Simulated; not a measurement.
With r²SCAN+D4 in a plane-wave PAW code, SnSe in the orthorhombic phase (Pnma; Sn on 4c, Se on 4c) relaxes to a = 11.673 Å, b = 4.123 Å, c = 4.650 Å. Sn has 3 nearest neighbours from 2.75 Å (trigonal pyramidal); Se has 3 nearest neighbours from 2.75 Å (trigonal pyramidal). Against the elements it lies at -0.48 eV/atom, with no fitted shifts.

It is gapped at this level: 0.98 eV (indirect). HSE06 on the same cell gives 1.13 eV. Gap from r²SCAN+D4 with spin–orbit coupling: 0.95 eV. The electron mass is 0.19, 0.19, 0.73 mₑ (principal values). The hole mass is 0.18, 0.60, 0.72 mₑ (principal values).

The elastic constants imply a Debye temperature near 182 K. Without the LO–TO term the highest mode at Γ lies at 195 cm⁻¹.

Measured, for comparison: gap (eV) 0.91 [compiled measured gap; temperature not stated; as given in Manish Kothakonda, Aaron D. Kaplan, Eric B. Isaacs et al., ACS Materials Au (2022), arXiv:2208.02841] against 0.98 (0.95 with spin–orbit coupling); HSE06 1.13. The calculation is for a static lattice.

The cell was relaxed with r²SCAN+D4 under the symmetry of its start. The references are the lowest solids computed at this level, not always the standard phases. Scalar-relativistic: spin–orbit coupling is off unless named, which matters more the heavier the elements.

Potentials: the earlier of the program's two PAW sets. The files were generated under PBE; for other functionals the program regenerates the frozen cores, and for LDA and PBEsol the local potential too.
